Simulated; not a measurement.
**Question.** GdN (rock salt, Fm-3m) is relaxed with plane-wave PAW PBEsol. What lattice parameters of the conventional cell result?

**Answer.** a = 4.923 Å.

These are the values of the symmetrised cell.

**Question.** Is it a metal or does it have a gap at this level?

**Answer.** No gap at this level.

Measured, for comparison: a (Å) 4.974 [temperature not stated; as given in F. Natali, B.J. Ruck, N.O.V. Plank et al., Progress in Materials Science (2013), arXiv:1208.2410] against 4.923. The calculation is for a static lattice.

Symmetry was held in the PBEsol relaxation. Magnetic state: ferromagnetic, chosen from 3 collinear starts compared on coarse meshes (ties went to the first, and starts can fall back to one state), not a proven ground state. The 4f shell is in the valence, and the state reached may lie above the lowest one. No Hubbard U is applied. A small band overlap can be real or an error of a semilocal functional. Scalar-relativistic: spin–orbit coupling is off unless named, which matters more the heavier the elements.

Potentials: the later of the program's two PAW sets.
